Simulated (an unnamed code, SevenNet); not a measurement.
For chalcopyrite AgGaS2, the machine-learned potential SevenNet-l3i5 (trained on PBE and PBE+U data) gives:

```
Property               Result
-------------------  --------
lattice parameter a   5.788 Å
c axis length        10.600 Å
bulk modulus         60.2 GPa
```

Q: What does r²SCAN in the unnamed code (PAW) give for the same quantities?

A: 
- lattice constant a: 5.757 Å (decreases by 0.5 %)
- lattice parameter c: 10.389 Å (shrinks by 2.0 %)
- bulk modulus: 68.3 GPa (grows by 13 %)

For comparison: bulk modulus 67 GPa (measured, temperature not stated, no zero-point or thermal correction, our sources range from 60.0 to 72.2; as tabulated in Toher et al. (2017), arXiv:1611.05714).

Changes are worked out from the printed values.

Unless a cell is named, each level is at its own relaxed cell (SevenNet-l3i5 22.19, r²SCAN 21.52 Å³/atom).

The unnamed code's density-functional and Hartree–Fock values are scalar-relativistic unless marked +SOC, with PAW data made under PBE.

The unnamed code is an electronic-structure program.
